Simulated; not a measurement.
**CHB (triplet): correlated methods under varied settings at distance B1–H3 = 2.209 Å**

What do other methods and options give for CHB (triplet) at this geometry, and how long do they take?

Program: an electronic-structure code, Gaussian basis. Level of theory: the settings change from run to run. These are calculated values, not measurements.

20 further runs of the same task are left out: 2 for a mislabelled method, 10 that didn't finish, 8 set aside as unsound or not needed.

## 1. The geometry

The geometry derives from a PBE0/def2-TZVP stationary point (not a proven minimum). One bond is set to the value named and the two fragments are kept rigid.

3 atoms, charge 0, spin multiplicity 3.

Atoms are counted from 1 here; the program's logs count them from 0.

Bond lengths: B1–C2 1.449 Å.

## 2. CASCI(2,7)/6-31G

Input file in.yaml:

```yaml
crystal:
  periodic: [false, false, false]
  atoms:
    - {symbol: B, position_ang: [0.000000, 0.000000, -0.253360]}
    - {symbol: C, position_ang: [0.000000, 0.000000, -1.702279]}
    - {symbol: H, position_ang: [0.000000, 0.000000, 1.955640]}
basis:
  gaussian: {orbitals: 6-31G}
magnetization: {spin_polarized: false, initial_magnetization: 2}
correlation: {active_space: {window: {electrons: 2, orbitals: 7}, fixed_orbitals: true, states: [{multiplicity: 3, weights: [0.5, 1]}], root: 0}}
output: {forces: true}
```

On the command line:

```console
$ dft run in.yaml --threads 1 --pin off --events-out ev --progress --plain --max-ram 2393MiB
```

What it wrote:

```text
Functional definition: HF
  name "HF"
  cite "Fock, Z. Phys. 61, 126 (1930) doi:10.1007/BF01340294"
  parent pbe
  exchange = exact_x
  correlation = 0
447 factors; integrals over basis functions are off by at most 1.0e-7 eV
mean field evaluation 1: about -1706.6964 eV, gradient 1.1e1 eV
mean field evaluation 2: about -1706.6995 eV, gradient 1.1e1 eV
mean field evaluation 4: about -1707.6931 eV, gradient 2.1e0 eV
mean field evaluation 8: about -1707.7757 eV, gradient 2.4e-1 eV
mean field evaluation 16: about -1703.9654 eV, gradient 2.3e1 eV
mean field evaluation 32: about -1707.3104 eV, gradient 7.6e-1 eV
mean field evaluation 64: about -1706.9854 eV, gradient 4.5e0 eV
mean field -1707.77616722 eV, -62.7596165730 hartree, gradient 7.0e-6 eV, S^2 2.000000; 8 other end points of the search recorded, 0 dependent functions left out
reference -1707.77616722 eV, -62.7596165730 hartree; 7, 5 occupied and 13, 15 virtual orbitals, 447 factors
state -1708.03468710 eV, -62.7691170033 hartree
state -1703.96470721 eV, -62.6195480012 hartree
the calculation of the forces begins
WARN: the results are in doubt because the space or a class takes a part of the degenerate orbitals at 15.9548 eV
Total energy: -1708.03468710 eV, -62.7691170033 hartree
Atom 0 at     0.000000     0.000000    -0.253360 Å, force     0.000000     0.000000     5.293375 eV/Å
Atom 1 at     0.000000     0.000000    -1.702279 Å, force     0.000000    -0.000000    -1.080721 eV/Å
Atom 2 at     0.000000     0.000000     1.955640 Å, force    -0.000000    -0.000000    -4.212653 eV/Å
Dipole moment:     0.000000    -0.000000     0.450470 e Å
In doubt: the space or a class takes a part of the degenerate orbitals at 15.9548 eV
```

Wall time 0.27 s (1 thread of Arm Neoverse V2, shared host).

From the report: 12 determinants; active occupations (of the averaged states) 0.98, 0.67, 0.33, 0.02, 0.01, 0.00, 0.00. Mind the lines of doubt at the end of the log.

## 3. CASCI(6,7)/6-31G

in.yaml, as its differences from that of step 2:

```diff
@@ -9,3 +9,4 @@
 magnetization: {spin_polarized: false, initial_magnetization: 2}
-correlation: {active_space: {window: {electrons: 2, orbitals: 7}, fixed_orbitals: true, states: [{multiplicity: 3, weights: [0.5, 1]}], root: 0}}
+correlation: {active_space: {window: {electrons: 6, orbitals: 7}, fixed_orbitals: true}}
+scf: {lower_state_search: off}
 output: {forces: true}
```

The command is unchanged.

What it wrote, shortened:

```text
Functional definition: HF
  name "HF"
  cite "Fock, Z. Phys. 61, 126 (1930) doi:10.1007/BF01340294"
  parent pbe
[...]
285 factors; integrals over basis functions are off by at most 1.4e-4 eV
[...]
mean field -1707.77610632 eV, -62.7596143349 hartree, gradient 7.0e-6 eV, S^2 2.000000; 0 other end points of the search recorded, 0 dependent functions left out
reference -1707.77610632 eV, -62.7596143349 hartree; 7, 5 occupied and 13, 15 virtual orbitals, 285 factors
state -1709.95715765 eV, -62.8397664929 hartree
[...]
Total energy: -1709.95715765 eV, -62.8397664929 hartree
Atom 0 at     0.000000     0.000000    -0.253360 Å, force    -0.000000     0.000000     3.580885 eV/Å
Atom 1 at     0.000000     0.000000    -1.702279 Å, force     0.000000     0.000000    -1.766159 eV/Å
Atom 2 at     0.000000     0.000000     1.955640 Å, force     0.000000    -0.000000    -1.814726 eV/Å
Dipole moment:     0.000000    -0.000000     0.287624 e Å
Checks for a lower state left out: starts, cluster_reference, orbital_swaps, neighbouring_geometries, increment
```

Run time: 0.15 s. Hardware: 1 thread of Arm Neoverse V2, shared host.

From the report: 296 determinants; active occupations 1.93, 1.71, 0.98, 0.98, 0.31, 0.04, 0.04.

## 4. CCSD(T) on ROHF/cc-pVDZ

Input file in.yaml:

```yaml
crystal:
  periodic: [false, false, false]
  atoms:
    - {symbol: B, position_ang: [0.000000, 0.000000, -0.253360]}
    - {symbol: C, position_ang: [0.000000, 0.000000, -1.702279]}
    - {symbol: H, position_ang: [0.000000, 0.000000, 1.955640]}
basis:
  gaussian: {orbitals: cc-pVDZ}
magnetization: {spin_polarized: false, initial_magnetization: 2}
correlation: {method: ccsd_t, electrons: outside_noble_gas}
scf: {lower_state_search: light}
```

Same command.

What it wrote, shortened:

```text
Functional definition: HF
  name "HF"
  cite "Fock, Z. Phys. 61, 126 (1930) doi:10.1007/BF01340294"
  parent pbe
[...]
310 factors; integrals over basis functions are off by at most 1.2e-3 eV
[...]
mean field -1708.81138993 eV, -62.7976603058 hartree, gradient 2.6e-6 eV, S^2 2.000000; 8 other end points of the search recorded, 0 dependent functions left out
[...]
determinant -1708.81138993 eV, -62.7976603058 hartree, with singles and doubles -1714.54284930 eV, -63.0082875528 hartree
determinant -1708.04253873 eV, -62.7694055456 hartree, with singles and doubles -1714.02418872 eV, -62.9892271282 hartree
determinant -1706.89664761 eV, -62.7272948236 hartree, with singles and doubles -1711.83815557 eV, -62.9088918915 hartree
determinant -1706.86267525 eV, -62.7260463622 hartree, with singles and doubles -1711.48933925 eV, -62.8960731282 hartree
[...]
determinant -1708.04253873 eV, -62.7694055456 hartree, with singles and doubles -1714.03847732 eV, -62.9897522244 hartree
determinant -1708.64718124 eV, -62.7916257479 hartree, with singles and doubles -1714.53986670 eV, -63.0081779442 hartree
determinant -1708.64718124 eV, -62.7916257479 hartree, with singles and doubles -1714.55161710 eV, -63.0086097637 hartree
unrestricted determinant -1709.95133754 eV, -62.8395526081 hartree, S^2 2.7284
2 core orbitals not correlated: weight in the atoms' cores, before any rotation towards them, 1.000 or more for the frozen orbitals, at most 0.000 for the correlated occupied ones
reference -1708.81138993 eV, -62.7976603058 hartree; 5, 3 occupied and 26, 28 virtual orbitals, 310 factors
second order -4.43960352 eV of doubles, -0.05239419 eV of singles
cycle   1  -5.74414218 eV  change   -1.9e-6 eV  update   4.5e-6
perturbative correction -0.29249479 eV, -0.0107489853 hartree
Total energy: -1714.84802690 eV, -63.0195026227 hartree
```

It took 1.9 s on 1 thread of Arm Neoverse V2, shared host.

From the report: correlation -6.0366 eV; T1 0.052; largest double amplitude 0.20.

## 5. MRCISD+Q(relaxed)(8,6)/6-31G

in.yaml, as its differences from that of step 4:

```diff
@@ -7,5 +7,4 @@
 basis:
-  gaussian: {orbitals: cc-pVDZ}
+  gaussian: {orbitals: 6-31G}
 magnetization: {spin_polarized: false, initial_magnetization: 2}
-correlation: {method: ccsd_t, electrons: outside_noble_gas}
-scf: {lower_state_search: light}
+correlation: {method: fic_mrcisd_q_relaxed, electrons: all, active_space: {window: {electrons: 8, orbitals: 6}}}
```

The command is unchanged.

What it wrote, shortened:

```text
Functional definition: HF
  name "HF"
  cite "Fock, Z. Phys. 61, 126 (1930) doi:10.1007/BF01340294"
  parent pbe
[...]
285 factors; integrals over basis functions are off by at most 1.4e-4 eV
[...]
mean field -1707.77610632 eV, -62.7596143349 hartree, gradient 7.0e-6 eV, S^2 2.000000; 8 other end points of the search recorded, 0 dependent functions left out
reference -1707.77610632 eV, -62.7596143349 hartree; 7, 5 occupied and 13, 15 virtual orbitals, 285 factors
state -1709.48033737 eV, -62.8222436709 hartree
contracted CI cycle   1: correlation 0.00000000 eV, 0.0000000000 hartree, residual 1.24e1 eV
contracted CI cycle   2: correlation -2.62984546 eV, -0.0966450380 hartree, residual 2.84e0 eV
contracted CI cycle   3: correlation -2.80192904 eV, -0.1029689932 hartree, residual 1.19e0 eV
contracted CI cycle   4: correlation -2.84262286 eV, -0.1044644633 hartree, residual 6.83e-1 eV
contracted CI cycle   5: correlation -2.85734404 eV, -0.1050054567 hartree, residual 4.16e-1 eV
contracted CI cycle   6: correlation -2.86404202 eV, -0.1052516028 hartree, residual 2.88e-1 eV
contracted CI cycle   7: correlation -2.86626195 eV, -0.1053331839 hartree, residual 1.41e-1 eV
contracted CI cycle   8: correlation -2.86677274 eV, -0.1053519549 hartree, residual 6.53e-2 eV
contracted CI cycle   9: correlation -2.86687686 eV, -0.1053557815 hartree, residual 3.15e-2 eV
contracted CI cycle  10: correlation -2.86689928 eV, -0.1053566051 hartree, residual 1.24e-2 eV
contracted CI cycle  11: correlation -2.86690288 eV, -0.1053567376 hartree, residual 4.97e-3 eV
contracted CI cycle  12: correlation -2.86690339 eV, -0.1053567563 hartree, residual 2.16e-3 eV
contracted CI cycle  13: correlation -2.86690350 eV, -0.1053567604 hartree, residual 9.80e-4 eV
state -1709.48033737 eV, -62.8222436709 hartree; corrected -1712.58789846 eV, -62.9364444348 hartree
Total energy: -1712.58789846 eV, -62.9364444348 hartree
```

It took 0.84 s on 1 thread of Arm Neoverse V2, shared host.

From the report: 44 determinants; active occupations 2.00, 2.00, 1.70, 1.00, 1.00, 0.30.

## 6. MRCISD+Q(8,6)/cc-pVDZ

Input file in.yaml:

```yaml
crystal:
  periodic: [false, false, false]
  atoms:
    - {symbol: B, position_ang: [0.000000, 0.000000, -0.253360]}
    - {symbol: C, position_ang: [0.000000, 0.000000, -1.702279]}
    - {symbol: H, position_ang: [0.000000, 0.000000, 1.955640]}
basis:
  gaussian: {orbitals: cc-pVDZ}
magnetization: {spin_polarized: false, initial_magnetization: 2}
correlation: {method: fic_mrcisd_q, electrons: valence, active_space: {window: {electrons: 8, orbitals: 6}}}
```

Same command.

What it wrote, shortened:

```text
Functional definition: HF
  name "HF"
  cite "Fock, Z. Phys. 61, 126 (1930) doi:10.1007/BF01340294"
  parent pbe
[...]
310 factors; integrals over basis functions are off by at most 1.2e-3 eV
[...]
mean field -1708.81138993 eV, -62.7976603058 hartree, gradient 2.6e-6 eV, S^2 2.000000; 5 other end points of the search recorded, 0 dependent functions left out
reference -1708.81138993 eV, -62.7976603058 hartree; 7, 5 occupied and 26, 28 virtual orbitals, 310 factors
state -1710.41215029 eV, -62.8564871640 hartree
contracted CI cycle   1: correlation 0.00000000 eV, 0.0000000000 hartree, residual 1.53e1 eV
contracted CI cycle   2: correlation -3.84810423 eV, -0.1414152220 hartree, residual 2.71e0 eV
contracted CI cycle   3: correlation -4.01271768 eV, -0.1474646550 hartree, residual 8.03e-1 eV
contracted CI cycle   4: correlation -4.02770955 eV, -0.1480155958 hartree, residual 2.75e-1 eV
contracted CI cycle   5: correlation -4.02960515 eV, -0.1480852577 hartree, residual 9.66e-2 eV
contracted CI cycle   6: correlation -4.02982740 eV, -0.1480934254 hartree, residual 3.21e-2 eV
contracted CI cycle   7: correlation -4.02985061 eV, -0.1480942784 hartree, residual 9.69e-3 eV
contracted CI cycle   8: correlation -4.02985271 eV, -0.1480943554 hartree, residual 3.04e-3 eV
contracted CI cycle   9: correlation -4.02985293 eV, -0.1480943636 hartree, residual 1.01e-3 eV
state -1710.41215029 eV, -62.8564871640 hartree; corrected -1714.79618950 eV, -63.0175976337 hartree
Total energy: -1714.79618950 eV, -63.0175976337 hartree
```

Run time: 0.6 s. Hardware: 1 thread of Arm Neoverse V2, shared host.

From the report: 44 determinants; active occupations 2.00, 2.00, 1.73, 1.00, 1.00, 0.27.

## 7. CCSDT(Q)/B on ROHF/6-31G*

Input file in.yaml:

```yaml
crystal:
  periodic: [false, false, false]
  atoms:
    - {symbol: B, position_ang: [0.000000, 0.000000, -0.253360]}
    - {symbol: C, position_ang: [0.000000, 0.000000, -1.702279]}
    - {symbol: H, position_ang: [0.000000, 0.000000, 1.955640]}
basis:
  gaussian: {orbitals: "6-31G*", fitting: {mean_field: def2-universal-jkfit}}
magnetization: {spin_polarized: false, initial_magnetization: 2}
correlation: {method: ccsdt_q_b, electrons: outside_noble_gas}
```

Same command.

What it wrote, shortened:

```text
Functional definition: HF
  name "HF"
  cite "Fock, Z. Phys. 61, 126 (1930) doi:10.1007/BF01340294"
  parent pbe
[...]
168 factors; integrals over basis functions are off by at most 1.4e-1 eV
[...]
mean field -1708.44963210 eV, -62.7843659509 hartree, gradient 7.1e-7 eV, S^2 2.000000; 8 other end points of the search recorded, 0 dependent functions left out
[...]
determinant -1708.44963210 eV, -62.7843659509 hartree, with singles and doubles -1714.19018300 eV, -62.9953273055 hartree
determinant -1707.71857674 eV, -62.7575001621 hartree, with singles and doubles -1713.70408893 eV, -62.9774636779 hartree
determinant -1707.71857674 eV, -62.7575001621 hartree, with singles and doubles -1713.70408854 eV, -62.9774636636 hartree
determinant -1706.56973678 eV, -62.7152810721 hartree, with singles and doubles -1711.54369524 eV, -62.8980706742 hartree
[...]
determinant -1708.44963210 eV, -62.7843659509 hartree, with singles and doubles -1714.20592177 eV, -62.9959056947 hartree
determinant -1707.71857674 eV, -62.7575001621 hartree, with singles and doubles -1713.71937944 eV, -62.9780255936 hartree
determinant -1707.71857674 eV, -62.7575001621 hartree, with singles and doubles -1713.71937963 eV, -62.9780256005 hartree
unrestricted determinant -1709.65292043 eV, -62.8285859814 hartree, S^2 2.7353
2 core orbitals not correlated: weight in the atoms' cores, before any rotation towards them, 1.000 or more for the frozen orbitals, at most 0.000 for the correlated occupied ones
reference -1708.44963210 eV, -62.7843659509 hartree; 5, 3 occupied and 25, 27 virtual orbitals, 168 factors
second order -4.41807036 eV of doubles, -0.05512932 eV of singles
cycle   1  -5.14349001 eV  change   -6.7e-1 eV  update   1.2e-1
[...]
cycle  29  -6.15721371 eV  change   -1.4e-7 eV  update   2.7e-7
perturbative correction -0.03275824 eV, -0.0012038430 hartree
Total energy: -1714.63960405 eV, -63.0118432244 hartree
```

Run time: 6 s. Hardware: 1 thread of Arm Neoverse V2, shared host.

From the report: correlation -6.1900 eV; T1 0.059; largest double amplitude 0.27.

## 8. The runs in one table

Where basis and cores are those of an earlier FCI/6-31G run (-1712.5857 eV), and the state is the same kind, the miss against it is given. † marks a result that the program doubts.

```tsv
level	correlated	functions	energy (eV)	from FCI (meV)	time
CASCI(2,7)/6-31G (lowest root of an average) †		20	-1708.0347		0.27 s
CASCI(6,7)/6-31G		20	-1709.9572	2628.5	0.15 s
CCSD(T) on ROHF/cc-pVDZ	outside noble gas	33	-1714.8480		1.9 s
MRCISD+Q(relaxed)(8,6)/6-31G	all	20	-1712.5879		0.84 s
MRCISD+Q(8,6)/cc-pVDZ	valence	33	-1714.7962		0.6 s
CCSDT(Q)/B on ROHF/6-31G*	outside noble gas	32	-1714.6396		6 s
```

## 9. Summary of results

| quantity | value |
| --- | --- |
| runs | 6 |
| quickest | CASCI(6,7)/6-31G, 0.15 s |
| slowest | CCSDT(Q)/B on ROHF/6-31G*, 6 s |

What this shows: Total energies in different bases, with other cores or another treatment of relativity can't be set against each other. CCSDT(Q)/B on ROHF/6-31G* took 40 times as long as CASCI(6,7)/6-31G; the jobs differ in more than the method. Hartree-Fock, CASSCF and CASCI lack dynamic correlation by design.
